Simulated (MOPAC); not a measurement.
A run for MOPAC: AM1 on C2H6 (SMILES CC), a point of a bond scan (R = 1.679 Å).

```
AM1 1SCF PRECISE CHARGE=0 THREADS=1
C2H6

C     -0.75865626 1     0.08123672 1    -0.01306026 1
C      0.91038751 1    -0.09748406 1     0.01567231 1
H     -1.21870224 1    -0.60097645 1    -0.73077537 1
H     -1.04441455 1     1.09685832 1    -0.29417772 1
H     -1.19697452 1    -0.12537619 1     0.96538764 1
H      1.19614580 1    -1.11310566 1     0.29678977 1
H      1.37043349 1     0.58472911 1     0.73338742 1
H      1.34870577 1     0.10912885 1    -0.96277559 1
```

Program output:

```
*******************************************************************************
 **                                                                           **
 **                              MOPAC v23.2.5                                **
 **                                                                           **
 *******************************************************************************
 ** MOPAC's Digital Object Identifier: https://doi.org/10.5281/zenodo.6511958 **
 **                                                                           **
 ** Please cite the open-source release paper for use of this MOPAC version:  **
 ** J. E. Moussa and J. J. P. Stewart (2026)                                  **
 ** MOPAC: An open-source semiempirical molecular orbital program             **
 ** J. Open Source Softw., 11(119), 8025, https://doi.org/10.21105/joss.08025 **
 *******************************************************************************

                              AM1 CALCULATION RESULTS

 *******************************************************************************
 *  AM1        - The AM1 Hamiltonian to be used
 *
 *
 *
 *                 CHARGE ON SYSTEM = 0
 *
 *
 *
 *  PRECISE    - TIGHTER CRITERIA TO BE USED
 *  1SCF       - DO 1 SCF AND THEN STOP
 *  THREADS=1  - MULTI-THREADING NOT USED
 *  T=         - A TIME OF 172800.0 SECONDS REQUESTED
 *  DUMP=N     - RESTART FILE WRITTEN EVERY 7200.0 SECONDS REQUESTED
 *******************************************************************************
AM1 1SCF PRECISE CHARGE=0 THREADS=1
 C2H6

   ATOM   CHEMICAL          X               Y               Z
  NUMBER   SYMBOL      (ANGSTROMS)     (ANGSTROMS)     (ANGSTROMS)

     1       C         -0.75865626  *   0.08123672  *  -0.01306026  *
     2       C          0.91038751  *  -0.09748406  *   0.01567231  *
     3       H         -1.21870224  *  -0.60097645  *  -0.73077537  *
     4       H         -1.04441455  *   1.09685832  *  -0.29417772  *
     5       H         -1.19697452  *  -0.12537619  *   0.96538764  *
     6       H          1.19614580  *  -1.11310566  *   0.29678977  *
     7       H          1.37043349  *   0.58472911  *   0.73338742  *
     8       H          1.34870577  *   0.10912885  *  -0.96277559  *



          CARTESIAN COORDINATES

    NO.       ATOM           X           Y           Z

     1         C         -0.7587      0.0812     -0.0131
     2         C          0.9104     -0.0975      0.0157
     3         H         -1.2187     -0.6010     -0.7308
     4         H         -1.0444      1.0969     -0.2942
     5         H         -1.1970     -0.1254      0.9654
     6         H          1.1961     -1.1131      0.2968
     7         H          1.3704      0.5847      0.7334
     8         H          1.3487      0.1091     -0.9628

  H: (AM1): M.J.S. DEWAR ET AL, J. AM. CHEM. SOC. 107 3902-3909 (1985)
  C: (AM1): M.J.S. DEWAR ET AL, J. AM. CHEM. SOC. 107 3902-3909 (1985)

           Empirical Formula: C2 H6  =     8 atoms



      MOLECULAR POINT GROUP   :   D3d


      RHF CALCULATION, NO. OF DOUBLY OCCUPIED LEVELS = 7


 -------------------------------------------------------------------------------
 AM1 1SCF PRECISE CHARGE=0 THREADS=1
 C2H6



     1SCF WAS SPECIFIED, SO BFGS WAS NOT USED
     SCF FIELD WAS ACHIEVED


                              AM1 CALCULATION
                                                       MOPAC v23.2.5 Linux




          FINAL HEAT OF FORMATION =         -4.29526 KCAL/MOL =     -17.97138 KJ/MOL


          COSMO AREA              =         77.66 SQUARE ANGSTROMS
          COSMO VOLUME            =         59.06 CUBIC ANGSTROMS

          IONIZATION POTENTIAL    =         12.234586 EV
          HOMO LUMO ENERGIES (EV) =        -12.235  3.805
          NO. OF FILLED LEVELS    =          7
          MOLECULAR WEIGHT        =         30.0694         POINT GROUP:  D3d

          MOLECULAR DIMENSIONS (Angstroms)

            Atom       Atom       Distance
            H     8    H     5     3.20208
            H     7    H     3     2.94223
            H     4    H     6     2.82199


          SCF CALCULATIONS        =          1





   ATOM   CHEMICAL          X               Y               Z
  NUMBER   SYMBOL      (ANGSTROMS)     (ANGSTROMS)     (ANGSTROMS)

     1       C         -0.75865626  *   0.08123672  *  -0.01306026  *
     2       C          0.91038751  *  -0.09748406  *   0.01567231  *
     3       H         -1.21870224  *  -0.60097645  *  -0.73077537  *
     4       H         -1.04441455  *   1.09685832  *  -0.29417772  *
     5       H         -1.19697452  *  -0.12537619  *   0.96538764  *
     6       H          1.19614580  *  -1.11310566  *   0.29678977  *
     7       H          1.37043349  *   0.58472911  *   0.73338742  *
     8       H          1.34870577  *   0.10912885  *  -0.96277559  *

                             CARTESIAN COORDINATES

   1    C       -0.758656260     0.081236720    -0.013060260
   2    C        0.910387510    -0.097484060     0.015672310
   3    H       -1.218702240    -0.600976450    -0.730775370
   4    H       -1.044414550     1.096858320    -0.294177720
   5    H       -1.196974520    -0.125376190     0.965387640
   6    H        1.196145800    -1.113105660     0.296789770
   7    H        1.370433490     0.584729110     0.733387420
   8    H        1.348705770     0.109128850    -0.962775590


           Empirical Formula: C2 H6  =     8 atoms



      MOLECULAR POINT GROUP   :   D3d


                  EIGENVALUES
 -31.76205 -24.67889 -14.45182 -14.45182 -12.53577 -12.23459 -12.23459   3.80526
   4.40638   4.40638   5.05475   5.05475   5.07968   5.39208


              NET ATOMIC CHARGES AND DIPOLE CONTRIBUTIONS

  ATOM NO.   TYPE          CHARGE      No. of ELECS.   s-Pop       p-Pop
    1          C          -0.207263        4.2073     1.23846     2.96880
    2          C          -0.207263        4.2073     1.23846     2.96880
    3          H           0.069088        0.9309     0.93091
    4          H           0.069088        0.9309     0.93091
    5          H           0.069088        0.9309     0.93091
    6          H           0.069088        0.9309     0.93091
    7          H           0.069088        0.9309     0.93091
    8          H           0.069088        0.9309     0.93091
 DIPOLE           X         Y         Z       TOTAL
 POINT-CHG.     0.000     0.000     0.000     0.000
 HYBRID        -0.000    -0.000    -0.000     0.000
 SUM            0.000     0.000     0.000     0.000


          ATOMIC ORBITAL ELECTRON POPULATIONS

     Atom    s        px        py        pz
    1  C   1.23846   0.94257   1.01272   1.01351
    2  C   1.23846   0.94257   1.01272   1.01351
    3  H   0.93091
    4  H   0.93091
    5  H   0.93091
    6  H   0.93091
    7  H   0.93091
    8  H   0.93091

 **********************
 *                    *
 * JOB ENDED NORMALLY *
 *                    *
 **********************




 == MOPAC DONE ==
```

The run finished.

Cost: very roughly 0.020 core-seconds.
